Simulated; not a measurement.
Rock-salt NaF: PBE at its full settings (plane-wave cutoff 520 eV, 12×12×12 k mesh, Fermi–Dirac smearing 0.01 eV, scalar-relativistic PAW data made under PBE) and at cheaper ones, in a cell of 2 atoms with Γ-centred meshes.

| level and setting | lattice constant a (Å) | bulk modulus (GPa) |
|---|---|---|
| PBE | 4.701 | 44.7 |
| PBE (2×2×2 k mesh) | 4.741 | 42.2 |
| PBE (4×4×4 k mesh) | 4.702 | 44.7 |
| PBE (6×6×6 k mesh) | 4.701 | 44.7 |
| PBE (Fermi-Dirac smearing of 0.3 eV) | 4.701 | 44.7 |

Largest shifts from the full settings: lattice constant a +0.85 % (PBE (2×2×2 k mesh)), against a difference of +2.60 % of the full result from the reference 4.582 Å (measured, static lattice: zero-point anharmonic expansion removed; as tabulated in Mejia-Rodriguez and Trickey (2018), arXiv:1807.09216); bulk modulus -5.6 % (PBE (2×2×2 k mesh)), against a difference of -15.8 % of the full result from the reference 53.1 GPa (measured, 0 K value with the zero-point phonon effect removed; as tabulated in Mejia-Rodriguez and Trickey (2018), arXiv:1807.09216).

The full settings aren't shown to be converged themselves.

The program's density-functional and Hartree–Fock values are scalar-relativistic unless marked +SOC, with PAW data made under PBE.

Run with cheap settings on purpose, which may leave them unconverged: PBE (2×2×2 k mesh), PBE (4×4×4 k mesh), PBE (6×6×6 k mesh), PBE (Fermi-Dirac smearing of 0.3 eV).

The program is a first-principles code.
